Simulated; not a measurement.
# Si2+ (quartet): correlated methods under varied settings at distance Si1–Si2 = 6.171 Å

What do other methods and options give for Si2+ (quartet) at this geometry, and how long do they take?

The runs use an electronic-structure code, Gaussian basis; the settings change from run to run.

22 further runs of the same task are left out: 17 that didn't finish, 5 set aside as unsound or not needed.

## Step 1: The geometry

The geometry derives from a PBE0/def2-TZVP stationary point (not a proven minimum). One bond is set to the value named and the two fragments are kept rigid.

2 atoms, charge 1, spin multiplicity 4.

Atoms are counted from 1 here; the program's logs count them from 0.

No contacts short enough for the rule that draws bonds.

## Step 2: BCCD on UHF/def2-mTZVP

in.yaml reads:

```yaml
crystal:
  periodic: [false, false, false]
  atoms:
    - {symbol: Si, position_ang: [0.000000, 0.000000, 0.000000]}
    - {symbol: Si, position_ang: [0.000000, 0.000000, 6.171000]}
basis:
  gaussian: {orbitals: def2-mTZVP}
total_charge: 1
magnetization: {spin_polarized: true, initial_magnetization: 3}
correlation: {method: bccd, electrons: outside_noble_gas}
accuracy: high
output: {forces: true}
```

Run with:

```console
dft run in.yaml --threads 1 --pin off --events-out ev --progress --plain --max-ram 2393MiB
```

Output (excerpt; [...] marks lines left out):

```text
Functional definition: HF
  name "HF"
  cite "Fock, Z. Phys. 61, 126 (1930) doi:10.1007/BF01340294"
  parent pbe
[...]
574 factors; integrals over basis functions are off by at most 2.9e-9 eV
[...]
mean field -15712.36986079 eV, -577.4189421573 hartree, gradient 2.3e-8 eV, S^2 3.761539; 43 other end points of the search recorded, 0 dependent functions left out
determinant -15712.36986079 eV, -577.4189421573 hartree, with singles and doubles -15715.23004405 eV, -577.5240519533 hartree
determinant -15712.36787438 eV, -577.4188691582 hartree, with singles and doubles -15715.22853934 eV, -577.5239966563 hartree
determinant -15712.35186995 eV, -577.4182810062 hartree, with singles and doubles -15715.19568857 eV, -577.5227894127 hartree
determinant -15712.27071588 eV, -577.4152986490 hartree, with singles and doubles -15715.11759918 eV, -577.5199196805 hartree
determinant -15712.26194368 eV, -577.4149762767 hartree, with singles and doubles -15715.10873872 eV, -577.5195940645 hartree
determinant -15712.22302269 eV, -577.4135459566 hartree, with singles and doubles -15715.23922914 eV, -577.5243894993 hartree
determinant -15712.11221232 eV, -577.4094737507 hartree, with singles and doubles -15715.15487537 eV, -577.5212895552 hartree
determinant -15712.09037832 eV, -577.4086713659 hartree, with singles and doubles -15715.13491845 eV, -577.5205561521 hartree
[...]
determinant -15712.22302269 eV, -577.4135459566 hartree, with singles and doubles -15715.24831958 eV, -577.5247235667 hartree
determinant -15712.11221232 eV, -577.4094737507 hartree, with singles and doubles -15715.16464185 eV, -577.5216484666 hartree
determinant -15712.09037832 eV, -577.4086713659 hartree, with singles and doubles -15715.14483886 eV, -577.5209207203 hartree
determinant -15712.03381412 eV, -577.4065926700 hartree, with singles and doubles -15715.07986149 eV, -577.5185328460 hartree
determinant -15712.03369306 eV, -577.4065882210 hartree, with singles and doubles -15715.07994361 eV, -577.5185358639 hartree
determinant -15712.01180056 eV, -577.4057836866 hartree, with singles and doubles -15715.06040380 eV, -577.5178177890 hartree
10 core orbitals not correlated: weight in the atoms' cores, before any rotation towards them, 1.000 or more for the frozen orbitals, at most 0.000 for the correlated occupied ones
reference -15712.36986079 eV, -577.4189421573 hartree; 5, 2 occupied and 29, 32 virtual orbitals, 574 factors
second order -1.99464876 eV of doubles, -0.00000000 eV of singles
cycle   1  -2.91727807 eV  change   -4.1e-2 eV  update   4.1e-2
[...]
cycle  77  -2.87669074 eV  change   7.3e-11 eV  update  8.6e-10
WARN: the results are in doubt because among natural orbitals the method converges to other amplitudes
[...]
Total energy: -15715.24655153 eV, -577.5246585921 hartree
Atom 0 at     0.000000     0.000000     0.000000 Å, force    -0.000000     0.000000     0.127475 eV/Å
Atom 1 at     0.000000     0.000000     6.171000 Å, force     0.000000    -0.000000    -0.127475 eV/Å
Dipole moment:     0.000000     0.000000     0.204599 e Å
In doubt: among natural orbitals the method converges to other amplitudes
```

It took 21 s on 1 thread of Arm Neoverse V2, shared host.

From the report: ⟨S²⟩ of the determinant 3.762 (pure quartet: 3.75); correlation -2.8767 eV; largest double amplitude 0.10. Mind the lines of doubt at the end of the log.

## Step 3: BCCD on UHF/aug-cc-pVDZ

in.yaml: that of step 2 with these lines changed.

```diff
@@ -6,3 +6,3 @@
 basis:
-  gaussian: {orbitals: def2-mTZVP}
+  gaussian: {orbitals: aug-cc-pVDZ}
 total_charge: 1
@@ -10,3 +10,2 @@
 correlation: {method: bccd, electrons: outside_noble_gas}
-accuracy: high
 output: {forces: true}
```

Launched as before.

Output (excerpt; [...] marks lines left out):

```text
Functional definition: HF
  name "HF"
  cite "Fock, Z. Phys. 61, 126 (1930) doi:10.1007/BF01340294"
  parent pbe
[...]
560 factors; integrals over basis functions are off by at most 3.2e-4 eV
[...]
mean field -15712.49771629 eV, -577.4236407601 hartree, gradient 5.8e-6 eV, S^2 3.777094; 45 other end points of the search recorded, 0 dependent functions left out
determinant -15712.49771629 eV, -577.4236407601 hartree, with singles and doubles -15715.78476415 eV, -577.5444375408 hartree
determinant -15712.49553946 eV, -577.4235607633 hartree, with singles and doubles -15715.78301991 eV, -577.5443734412 hartree
determinant -15712.47487784 eV, -577.4228014624 hartree, with singles and doubles -15715.74587481 eV, -577.5430083842 hartree
determinant -15712.38583971 eV, -577.4195293716 hartree, with singles and doubles -15715.66154849 eV, -577.5399094489 hartree
[...]
determinant -15712.12955230 eV, -577.4101109831 hartree, with singles and doubles -15715.59952323 eV, -577.5376300627 hartree
determinant -15712.10687443 eV, -577.4092775866 hartree, with singles and doubles -15715.57964694 eV, -577.5368996226 hartree
10 core orbitals not correlated: weight in the atoms' cores, before any rotation towards them, 1.000 or more for the frozen orbitals, at most 0.000 for the correlated occupied ones
reference -15712.49771629 eV, -577.4236407601 hartree; 5, 2 occupied and 39, 42 virtual orbitals, 560 factors
second order -2.23152975 eV of doubles, -0.00000000 eV of singles
cycle   1  -3.32747077 eV  change   -3.8e-2 eV  update   3.7e-2
[...]
cycle  30  -3.28961499 eV  change   2.0e-10 eV  update   1.5e-9
[...]
Total energy: -15715.78733128 eV, -577.5445318813 hartree
Atom 0 at     0.000000     0.000000     0.000000 Å, force     0.000000     0.000000     0.146584 eV/Å
Atom 1 at     0.000000     0.000000     6.171000 Å, force    -0.000000    -0.000000    -0.146584 eV/Å
Dipole moment:    -0.000000     0.000000    -0.119733 e Å
```

Run time: 38 s. Hardware: 1 thread of Arm Neoverse V2, shared host.

From the report: ⟨S²⟩ of the determinant 3.777 (pure quartet: 3.75); correlation -3.2896 eV; largest double amplitude 0.10.

## Step 4: CCSDT(Q)/B on ROHF/def2-SVPD

in.yaml reads:

```yaml
crystal:
  periodic: [false, false, false]
  atoms:
    - {symbol: Si, position_ang: [0.000000, 0.000000, 0.000000]}
    - {symbol: Si, position_ang: [0.000000, 0.000000, 6.171000]}
basis:
  gaussian: {orbitals: def2-SVPD}
total_charge: 1
magnetization: {spin_polarized: false, initial_magnetization: 3}
correlation: {method: ccsdt_q_b, electrons: outside_noble_gas}
scf: {omitted_lower_state_checks: [cluster_reference]}
```

Same command.

Output (excerpt; [...] marks lines left out):

```text
Functional definition: HF
  name "HF"
  cite "Fock, Z. Phys. 61, 126 (1930) doi:10.1007/BF01340294"
  parent pbe
[...]
660 factors; integrals over basis functions are off by at most 1.7e-7 eV
[...]
mean field -15707.00310981 eV, -577.2217176963 hartree, gradient 1.9e-8 eV, S^2 3.750000; 33 other end points of the search recorded, 0 dependent functions left out
10 core orbitals not correlated: weight in the atoms' cores, before any rotation towards them, 1.000 or more for the frozen orbitals, at most 0.000 for the correlated occupied ones
reference -15707.00310981 eV, -577.2217176963 hartree; 5, 2 occupied and 33, 36 virtual orbitals, 660 factors
second order -2.34699002 eV of doubles, -0.13355781 eV of singles
cycle   1  -3.17662572 eV  change   -6.9e-1 eV  update   8.6e-2
[...]
cycle   3  -3.65447701 eV  change   -1.6e-8 eV  update   5.3e-7
perturbative correction -0.00574485 eV, -0.0002111193 hartree
Total energy: -15710.66333167 eV, -577.3562283687 hartree
Checks for a lower state left out: cluster_reference
```

Run time: 34 s. Hardware: 1 thread of Arm Neoverse V2, shared host; peak memory 0.25 GiB.

From the report: correlation -3.6602 eV; T1 0.195; largest double amplitude 0.11.

## Step 5: NEVPT4(SD)(5,5)/STO-3G

in.yaml reads:

```yaml
crystal:
  periodic: [false, false, false]
  atoms:
    - {symbol: Si, position_ang: [0.000000, 0.000000, 0.000000]}
    - {symbol: Si, position_ang: [0.000000, 0.000000, 6.171000]}
basis:
  gaussian: {orbitals: STO-3G}
total_charge: 1
magnetization: {spin_polarized: false, initial_magnetization: 3}
correlation: {method: fic_nevpt4_sd, electrons: valence, active_space: {window: {electrons: 5, orbitals: 5}}}
```

The command is unchanged.

Output (excerpt; [...] marks lines left out):

```text
Functional definition: HF
  name "HF"
  cite "Fock, Z. Phys. 61, 126 (1930) doi:10.1007/BF01340294"
  parent pbe
[...]
178 factors; integrals over basis functions are off by at most 1.6e-6 eV
[...]
mean field -15532.17155077 eV, -570.7967764068 hartree, gradient 5.4e-6 eV, S^2 3.750000; 24 other end points of the search recorded, 0 dependent functions left out
reference -15532.16147855 eV, -570.7964062596 hartree; 15, 12 occupied and 3, 6 virtual orbitals, 178 factors
state -15532.55707948 eV, -570.8109443254 hartree
state -15532.55707948 eV, -570.8109443254 hartree; corrected -15533.16379902 eV, -570.8332408574 hartree
Total energy: -15533.16379902 eV, -570.8332408574 hartree
```

It took 1.8 s on 1 thread of Arm Neoverse V2, shared host.

From the report: 25 determinants; active occupations 1.96, 1.00, 1.00, 1.00, 0.04.

## Step 6: CCSD on UHF/STO-3G

in.yaml reads:

```yaml
crystal:
  periodic: [false, false, false]
  atoms:
    - {symbol: Si, position_ang: [0.000000, 0.000000, 0.000000]}
    - {symbol: Si, position_ang: [0.000000, 0.000000, 6.171000]}
basis:
  gaussian: {orbitals: STO-3G}
total_charge: 1
magnetization: {spin_polarized: true, initial_magnetization: 3}
correlation: {method: ccsd, electrons: outside_noble_gas, diis_vectors: 12}
```

Launched as before.

Output (excerpt; [...] marks lines left out):

```text
Functional definition: HF
  name "HF"
  cite "Fock, Z. Phys. 61, 126 (1930) doi:10.1007/BF01340294"
  parent pbe
[...]
178 factors; integrals over basis functions are off by at most 1.6e-6 eV
[...]
mean field -15532.17180877 eV, -570.7967858879 hartree, gradient 3.7e-10 eV, S^2 3.750015; 36 other end points of the search recorded, 0 dependent functions left out
determinant -15532.17180877 eV, -570.7967858879 hartree, with singles and doubles -15533.26535507 eV, -570.8369729735 hartree
determinant -15532.17112040 eV, -570.7967605909 hartree, with singles and doubles -15533.26526248 eV, -570.8369695710 hartree
determinant -15532.16837620 eV, -570.7966597433 hartree, with singles and doubles -15533.26421737 eV, -570.8369311638 hartree
determinant -15532.16414503 eV, -570.7965042508 hartree, with singles and doubles -15533.25327883 eV, -570.8365291796 hartree
[...]
determinant -15532.12509267 eV, -570.7950691030 hartree, with singles and doubles -15533.22075006 eV, -570.8353337695 hartree
determinant -15532.12195704 eV, -570.7949538708 hartree, with singles and doubles -15533.21777867 eV, -570.8352245731 hartree
determinant -15532.11066618 eV, -570.7945389393 hartree, with singles and doubles -15533.21015369 eV, -570.8349443602 hartree
determinant -15532.11033336 eV, -570.7945267084 hartree, with singles and doubles -15533.20982436 eV, -570.8349322573 hartree
10 core orbitals not correlated: weight in the atoms' cores, before any rotation towards them, 1.000 or more for the frozen orbitals, at most 0.000 for the correlated occupied ones
reference -15532.17180877 eV, -570.7967858879 hartree; 5, 2 occupied and 3, 6 virtual orbitals, 178 factors
second order -0.60938564 eV of doubles, -0.00000000 eV of singles
cycle   1  -1.09471187 eV  change   -6.0e-7 eV  update   9.0e-6
[...]
cycle   3  -1.09471224 eV  change   -2.9e-7 eV  update   8.2e-6
Total energy: -15533.26652100 eV, -570.8370158207 hartree
```

Wall time 1.2 s (1 thread of Arm Neoverse V2, shared host).

From the report: ⟨S²⟩ of the determinant 3.750 (pure quartet: 3.75); correlation -1.0947 eV; T1 0.006; largest double amplitude 0.13.

[end of part 1 of 2]
